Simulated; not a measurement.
With plane-wave PAW PBE, InAs in the zinc blende structure (F-43m) relaxes to a = 6.186 Å. As has 4 nearest neighbours from 2.68 Å (tetrahedral); In has 4 nearest neighbours from 2.68 Å (tetrahedral). Its formation energy from the elements is -0.24 eV/atom, with no fitted shifts.

Electronic character: no gap, with almost no states at the Fermi level (zero-gap or semimetallic).

An equation-of-state fit gives a bulk modulus of 48.4 GPa.

Measured, for comparison: gap (eV) 0.44 [E0, Γ; static lattice; as given in arXiv:2302.06325] against 0.00 (no spin–orbit coupling); a (Å) 6.047 [static lattice; 0 K; as given in Daniel Mejia-Rodriguez, S. B. Trickey, Physical review. B. (2018), arXiv:1807.09216] against 6.186; B₀ (GPa) 58.6 [static lattice; 0 K; as given in Daniel Mejia-Rodriguez, S. B. Trickey, Physical review. B. (2018), arXiv:1807.09216] against 48.4. The calculation is for a static lattice.

The cell was relaxed with PBE under the symmetry of its start. The references are the lowest solids computed at this level, not always the standard phases. Spin–orbit coupling is left out wherever it is not named.

Potentials: the later of the program's two PAW sets.
